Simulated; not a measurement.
We consider zinc-blende ZnTe, described by PBE (plane waves, PAW).

Run with plane-wave cutoff 520 eV, 10×10×10 k mesh, Fermi–Dirac smearing 0.01 eV, scalar-relativistic PAW data made under PBE.

The direct gap at Γ against volume; x = 100 ln(V/29.489 Å³). One gap is withheld.

```
V (Å³/atom)      x  gap (eV)
-----------  -----  --------
27.720       -6.19         ?
28.310       -4.08     1.267
28.900       -2.02     1.170
29.489        0.00     1.077
30.079        1.98     0.988
30.669        3.92     0.902
31.259        5.83     0.820
```

**Question.** Fit a straight line to the rows shown, give the volume deformation potential and predict the withheld gap.

**Answer.** Means of the 6 rows: x̄ = 0.938, ȳ = 1.0373 eV. Σ(x − x̄)(y − ȳ) = -3.1003 and Σ(x − x̄)² = 68.720, so the slope is -0.0451 eV per unit of x, and dE_g/d ln V = -4.5 eV. At x = -6.19: 1.0373 + (-0.0451) × (-6.19 − (0.938)) = 1.359 eV. The run gives 1.368 eV, 0.009 eV above the line, as the curve bends the same way over all rows.

Measured, for comparison: band gap 2.43 eV (zero-point renormalisation of 40 meV (experimental, the table's column) added back, direct; as tabulated in Miglio et al. (2020), arXiv:2011.12765).

Spin–orbit coupling is not included; with these elements it can move the gap by several tenths of an eV or more.
